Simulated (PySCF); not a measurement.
# C3H7NO2: NMR shifts at several levels of theory

Aim: compute the NMR shifts of C3H7NO2 (`CC(C)[N+](=O)[O-]`) at several levels, and see how far they spread and what each costs.

Programs: PySCF 2.14.0, with density-fitted response routines of our own. Each step states its level of theory. These are calculated values for one molecule in the gas phase, unless marked as measured. Atoms count from 0, in the outputs and in this text.

**What was measured.**

From Pretsch, Buehlmann, Badertscher, Structure Determination of Organic Compounds, 4th ed. (2009), for a solution: 13C shift of C1 against TMS 78.8 ppm; 13C shift of C0, C2 against TMS 20.8 ppm; 1H shift of H9 against TMS 4.44 ppm; 1H shift of H6, H7, H8, H10, H11, H12 against TMS 1.53 ppm.

How close the calculation comes is told below.

## (1) The molecule as given

13 atoms, charge 0, multiplicity 1; geometry from: GFN2-xTB.

Bonds of the start (Å): C0–C1 1.52, C1–C2 1.52, C1–N3 1.49, N3–O4 1.21, N3–O5 1.21, C0–H6 1.09, C0–H7 1.09, C0–H8 1.09, C1–H9 1.09, C2–H10 1.09, C2–H11 1.09, C2–H12 1.09.

## (2) Relaxing the molecule at PBE0-D3(BJ)/def2-SVP

What the job is given:

```
{"job": {"xc": "PBE0", "basis": "def2-SVP", "d3": "d3bj", "grid": 1, "kind": "geom"}, "charge": 0, "multiplicity": 1}
C     -0.927642    -1.043458     0.020858
C     -0.167810     0.225510    -0.343706
C      1.335864    -0.010708    -0.406222
N     -0.430128     1.237935     0.712440
O     -0.962703     2.266296     0.372368
O     -0.093078     0.963798     1.837540
H     -0.608135    -1.396905     0.998678
H     -1.999479    -0.859881     0.046355
H     -0.726224    -1.817116    -0.714602
H     -0.540651     0.653743    -1.278570
H      1.558236    -0.774287    -1.146256
H      1.696123    -0.345917     0.563894
H      1.861238     0.901477    -0.680506
```

On the command line:

```bash
$ OMP_NUM_THREADS=1 python probes_run.py task.json out
```

The driver reads the jobs from task.json and runs them one after another.

Log:

```text
step   0  E = -323.05551116  max force = 0.017714
step   1  E = -323.05677057  max force = 0.002749
step   2  E = -323.05678186  max force = 0.001038
step   3  E = -323.05677999  max force = 0.001585
step   4  E = -323.05678791  max force = 0.000343
optimisation converged
```

Wall time 23 s (1 thread of Arm Neoverse V1, shared host); peak memory 0.51 GiB.

Step by step:

| step | energy from step 0 (eV) | largest force component (eV/Å) |
| --- | --- | --- |
| 0 | 0.0000 | 0.9109 |
| 1 | -0.0343 | 0.1414 |
| 2 | -0.0346 | 0.0534 |
| 3 | -0.0345 | 0.0815 |
| 4 | -0.0347 | 0.0176 |

Close pairs (by a distance rule), those that changed most:

| bond | before (Å) | after (Å) | change (Å) |
| --- | --- | --- | --- |
| C1–N3 | 1.486 | 1.511 | +0.025 |
| C0–H8 | 1.086 | 1.099 | +0.013 |
| C2–H10 | 1.086 | 1.099 | +0.013 |
| C0–H7 | 1.088 | 1.100 | +0.012 |
| C2–H12 | 1.088 | 1.100 | +0.012 |
| C2–H11 | 1.088 | 1.099 | +0.011 |
| C0–H6 | 1.088 | 1.099 | +0.011 |
| C0–C1 | 1.523 | 1.516 | -0.007 |

The end geometry stands in the next job.

| at the end point | value |
| --- | --- |
| point group (found at 0.08 Å tolerance) | Cs |
| rotational constants (GHz, main isotopes) | 5.192, 2.934, 2.735 |
| dipole moment (D) | 3.68 |

## (3) NMR shieldings: PBE0/cc-pVDZ

What the job is given:

```
{"job": {"kind": "nmr", "xc": "PBE0", "basis": "cc-pVDZ", "pop": true}, "charge": 0, "multiplicity": 1}
C     -0.987705    -0.951638    -0.055002
C     -0.213165     0.299432    -0.421515
C      1.288032     0.090454    -0.475374
N     -0.507668     1.363635     0.610284
O     -1.022649     2.385428     0.223033
O     -0.202922     1.114290     1.753798
H     -0.660917    -1.327860     0.924629
H     -2.068816    -0.754558    -0.015924
H     -0.807654    -1.729481    -0.810609
H     -0.585425     0.736993    -1.356628
H      1.526894    -0.662036    -1.240255
H      1.658169    -0.264078     0.496973
H      1.810855     1.022270    -0.735359
```

Method: GIAO PBE0/cc-pVDZ NMR shielding, non-relativistic, gas phase.

Log:

```text
coarse grid: 10832 points
cycle   1  E = -323.0603536902  dE =  1.075e+00  |g| = 1.144e+00  |ddm| = 6.317e+00
cycle   2  E = -322.5858905368  dE =  4.745e-01  |g| = 2.039e+00  |ddm| = 3.472e+00
cycle   3  E = -323.2988042053  dE = -7.129e-01  |g| = 1.060e-01  |ddm| = 2.287e+00
cycle   4  E = -323.3005448782  dE = -1.741e-03  |g| = 6.811e-02  |ddm| = 2.862e-01
cycle   5  E = -323.3014903531  dE = -9.455e-04  |g| = 2.844e-02  |ddm| = 1.159e-01
cycle   6  E = -323.3016332843  dE = -1.429e-04  |g| = 9.288e-03  |ddm| = 3.776e-02
cycle   7  E = -323.3016503216  dE = -1.704e-05  |g| = 1.836e-03  |ddm| = 1.212e-02
cycle   8  E = -323.3016509977  dE = -6.761e-07  |g| = 3.508e-04  |ddm| = 2.791e-03
final grid: 104640 points
cycle   9  E = -323.3101441189  dE = -8.403e-06  |g| = 1.199e-02  |ddm| = 5.214e-02
cycle  10  E = -323.3100960601  dE =  4.806e-05  |g| = 2.014e-02  |ddm| = 3.972e-02
cycle  11  E = -323.3101732351  dE = -7.717e-05  |g| = 1.782e-03  |ddm| = 2.368e-02
cycle  12  E = -323.3101739243  dE = -6.892e-07  |g| = 2.705e-04  |ddm| = 2.738e-03
cycle  13  E = -323.3101739267  dE = -2.412e-09  |g| = 2.521e-04  |ddm| = 5.327e-04
cycle  14  E = -323.3101739389  dE = -1.221e-08  |g| = 3.927e-05  |ddm| = 2.912e-04
cycle  15  E = -323.3101739393  dE = -3.143e-10  |g| = 1.258e-05  |ddm| = 6.565e-05
converged SCF energy = -323.3101739393

GIAO shielding tensors (ppm)
atom      isotropic    diamagn.    paramagn.     s11        s22        s33       span
  0 C      175.014     246.018     -71.004    161.517    167.662    195.862     34.344
  1 C      117.597     246.873    -129.276     85.962     93.041    173.787     87.825
  2 C      174.880     245.972     -71.092    161.419    167.238    195.982     34.563
  3 N     -134.921     312.892    -447.812   -246.472   -226.278     67.988    314.460
  4 O     -297.798     396.948    -694.747   -664.830   -377.460    148.894    813.724
  5 O     -251.384     399.327    -650.711   -599.479   -381.995    227.323    826.802
  6 H       29.690      30.342      -0.652     26.423     28.559     34.089      7.667
  7 H       29.904      29.120       0.784     26.022     27.765     35.924      9.902
  8 H       30.357      29.694       0.664     26.924     28.264     35.884      8.960
  9 H       27.170      31.733      -4.563     25.457     25.726     30.327      4.871
 10 H       30.344      29.684       0.660     26.915     28.250     35.867      8.953
 11 H       29.714      30.328      -0.614     26.425     28.619     34.098      7.673
 12 H       29.885      29.105       0.780     25.993     27.777     35.885      9.892
```

Run time: 9.4 s. Hardware: 1 thread of Arm Neoverse V1, shared host; peak memory 0.69 GiB.

Shifts follow as δ = σ(reference) − σ, with reference shieldings (ppm) from runs at the same level and on the same kind of geometry: 1H TMS 31.29, 13C TMS 196.8, 15N NH3 273.1, 17O H2O 343.3. The references are single molecules in the gas phase, so shifts against H2O, NH3, PH3, H3PO4 or CFCl3 are not on the usual liquid scales and can be off by tens of ppm. Atoms listed in one row are averaged.

| atoms | environment | σ (ppm) | δ (ppm) | measured |
| --- | --- | --- | --- | --- |
| C1 | sp3 CH bonded to N | 117.6 | 79.2 | 78.8 |
| C0, C2 | methyl carbon | 174.9 | 21.8 | 20.8 |
| H9 | hydrogen on an sp3 CH bonded to N | 27.17 | 4.12 | 4.44 |
| H6, H7, H8, H10, H11, H12 | hydrogen on a methyl carbon | 29.98 | 1.31 | 1.53 |
| N3 | nitro nitrogen | -134.9 | 408.0 | – |
| O4, O5 | oxygen bonded to N | -274.6 | 617.9 | – |

Sources of the measured values: solution, not stated per compound (mostly CDCl3 or CCl4); Pretsch, Buehlmann, Badertscher, Structure Determination of Organic Compounds, 4th ed. (2009), against TMS.

The run also stored atomic charges by several schemes (e):

| atoms | Mulliken | IAO | Hirshfeld | ESP fit |
| --- | --- | --- | --- | --- |
| C0, C2 | -0.04 | -0.42 | -0.11 | -0.45 |
| C1 | -0.07 | -0.04 | 0.02 | 0.24 |
| N3 | 0.24 | 0.56 | 0.26 | 0.71 |
| O4, O5 | -0.25 | -0.38 | -0.19 | -0.42 |

Mayer bond orders: C0–C1 1.06, C1–C2 1.06, C1–N3 0.81, N3–O4 1.64, N3–O5 1.63.

## (4) Shielding tensors: PBE0/cc-pVTZ

Settings changed since step 3:

```diff
@@ -1,2 +1,2 @@
-{"job": {"kind": "nmr", "xc": "PBE0", "basis": "cc-pVDZ", "pop": true}, "charge": 0, "multiplicity": 1}
+{"job": {"kind": "nmr", "xc": "PBE0", "basis": "cc-pVTZ", "pop": true}, "charge": 0, "multiplicity": 1}
 C     -0.987705    -0.951638    -0.055002
```

With the program's defaults for keys left out, this is: GIAO PBE0/cc-pVTZ NMR shielding, non-relativistic, gas phase.

Log:

```text
coarse grid: 10832 points
cycle   1  E = -323.1841860626  dE =  1.021e+00  |g| = 1.148e+00  |ddm| = 6.912e+00
cycle   2  E = -322.6977039040  dE =  4.865e-01  |g| = 2.125e+00  |ddm| = 3.303e+00
cycle   3  E = -323.4136730935  dE = -7.160e-01  |g| = 1.200e-01  |ddm| = 2.152e+00
cycle   4  E = -323.4153167412  dE = -1.644e-03  |g| = 8.766e-02  |ddm| = 3.094e-01
cycle   5  E = -323.4166118016  dE = -1.295e-03  |g| = 4.374e-02  |ddm| = 1.358e-01
cycle   6  E = -323.4169495828  dE = -3.378e-04  |g| = 8.408e-03  |ddm| = 5.220e-02
cycle   7  E = -323.4169628664  dE = -1.328e-05  |g| = 1.984e-03  |ddm| = 1.182e-02
cycle   8  E = -323.4169636462  dE = -7.797e-07  |g| = 4.096e-04  |ddm| = 3.229e-03
final grid: 104640 points
cycle   9  E = -323.4051542998  dE = -5.739e-05  |g| = 1.338e-02  |ddm| = 1.047e-01
cycle  10  E = -323.4050965259  dE =  5.777e-05  |g| = 2.262e-02  |ddm| = 4.156e-02
cycle  11  E = -323.4051860285  dE = -8.950e-05  |g| = 2.023e-03  |ddm| = 2.489e-02
cycle  12  E = -323.4051868070  dE = -7.784e-07  |g| = 4.088e-04  |ddm| = 2.966e-03
cycle  13  E = -323.4051868162  dE = -9.216e-09  |g| = 3.799e-04  |ddm| = 8.274e-04
cycle  14  E = -323.4051868421  dE = -2.598e-08  |g| = 6.820e-05  |ddm| = 4.469e-04
cycle  15  E = -323.4051868430  dE = -8.698e-10  |g| = 1.717e-05  |ddm| = 9.404e-05
converged SCF energy = -323.4051868430

GIAO shielding tensors (ppm)
atom      isotropic    diamagn.    paramagn.     s11        s22        s33       span
  0 C      165.360     244.234     -78.874    150.742    157.604    187.734     36.992
  1 C      107.291     243.683    -136.392     77.163     80.466    164.243     87.081
  2 C      165.214     244.177     -78.963    150.651    157.126    187.865     37.214
  3 N     -156.747     304.253    -461.000   -270.815   -257.094     57.669    328.484
  4 O     -322.442     399.663    -722.105   -697.751   -402.512    132.937    830.688
  5 O     -280.232     402.766    -682.998   -640.002   -413.387    212.694    852.696
  6 H       29.577      30.150      -0.573     26.328     28.485     33.918      7.590
  7 H       29.841      29.573       0.268     25.925     27.642     35.955     10.030
  8 H       30.317      30.033       0.284     26.824     28.260     35.866      9.041
  9 H       26.805      30.961      -4.157     25.121     25.505     29.788      4.668
 10 H       30.305      30.022       0.283     26.818     28.251     35.846      9.028
 11 H       29.606      30.131      -0.525     26.335     28.547     33.935      7.600
 12 H       29.821      29.566       0.256     25.893     27.655     35.916     10.023
```

It took 31 s on 1 thread of Arm Neoverse V1, shared host; peak memory 1.1 GiB.

This run: δ C1 80.0, C0 22.0, N3 423.5, O4 636.2, H9 4.49, H6 1.38 ppm (means over like atoms).

## (5) Nuclear shieldings: PBE0/aug-cc-pVDZ

Settings changed since step 4:

```diff
@@ -1,2 +1,2 @@
-{"job": {"kind": "nmr", "xc": "PBE0", "basis": "cc-pVTZ", "pop": true}, "charge": 0, "multiplicity": 1}
+{"job": {"kind": "nmr", "xc": "PBE0", "basis": "aug-cc-pVDZ", "pop": true}, "charge": 0, "multiplicity": 1}
 C     -0.987705    -0.951638    -0.055002
```

Level: GIAO PBE0/aug-cc-pVDZ NMR shielding, non-relativistic, gas phase.

Log:

```text
coarse grid: 10832 points
cycle   1  E = -323.1037115482  dE =  1.050e+00  |g| = 1.099e+00  |ddm| = 9.411e+00
cycle   2  E = -322.6420103308  dE =  4.617e-01  |g| = 2.003e+00  |ddm| = 3.757e+00
cycle   3  E = -323.3254867114  dE = -6.835e-01  |g| = 1.081e-01  |ddm| = 2.427e+00
cycle   4  E = -323.3267829790  dE = -1.296e-03  |g| = 8.579e-02  |ddm| = 3.624e-01
cycle   5  E = -323.3279936492  dE = -1.211e-03  |g| = 4.620e-02  |ddm| = 1.593e-01
cycle   6  E = -323.3284065082  dE = -4.129e-04  |g| = 6.481e-03  |ddm| = 6.192e-02
cycle   7  E = -323.3284150310  dE = -8.523e-06  |g| = 1.679e-03  |ddm| = 1.365e-02
final grid: 104640 points
cycle   8  E = -323.3370502933  dE = -1.257e-05  |g| = 1.329e-02  |ddm| = 2.038e-01
cycle   9  E = -323.3369882700  dE =  6.202e-05  |g| = 2.262e-02  |ddm| = 6.460e-02
cycle  10  E = -323.3370854730  dE = -9.720e-05  |g| = 2.191e-03  |ddm| = 3.226e-02
cycle  11  E = -323.3370864245  dE = -9.515e-07  |g| = 5.908e-04  |ddm| = 3.998e-03
cycle  12  E = -323.3370864740  dE = -4.946e-08  |g| = 3.176e-04  |ddm| = 9.763e-04
cycle  13  E = -323.3370864935  dE = -1.955e-08  |g| = 4.046e-05  |ddm| = 5.059e-04
cycle  14  E = -323.3370864939  dE = -3.447e-10  |g| = 1.449e-05  |ddm| = 1.096e-04
converged SCF energy = -323.3370864939

GIAO shielding tensors (ppm)
atom      isotropic    diamagn.    paramagn.     s11        s22        s33       span
  0 C      173.881     213.952     -40.071    159.602    166.970    195.071     35.469
  1 C      116.337     208.150     -91.813     86.806     91.382    170.823     84.017
  2 C      173.725     213.778     -40.053    159.512    166.481    195.181     35.668
  3 N     -131.576     301.681    -433.258   -239.756   -231.766     76.792    316.548
  4 O     -282.004     395.217    -677.221   -629.274   -356.692    139.953    769.226
  5 O     -245.624     392.710    -638.334   -579.061   -372.011    214.201    793.261
  6 H       29.606      23.665       5.941     26.412     28.564     33.843      7.431
  7 H       29.864      25.846       4.018     25.956     27.723     35.914      9.958
  8 H       30.311      24.993       5.318     26.827     28.313     35.793      8.966
  9 H       26.748      28.815      -2.067     25.228     25.349     29.668      4.440
 10 H       30.299      24.939       5.360     26.823     28.304     35.772      8.949
 11 H       29.637      23.628       6.009     26.421     28.625     33.865      7.444
 12 H       29.846      25.837       4.009     25.925     27.740     35.874      9.949
```

It took 19 s on 1 thread of Arm Neoverse V1, shared host; peak memory 1.1 GiB.

Key values: δ C1 78.8, C0 21.3, N3 401.4, O4 599.7, H9 4.65, H6 1.47 ppm (means over like atoms).

[end of part 1 of 2]
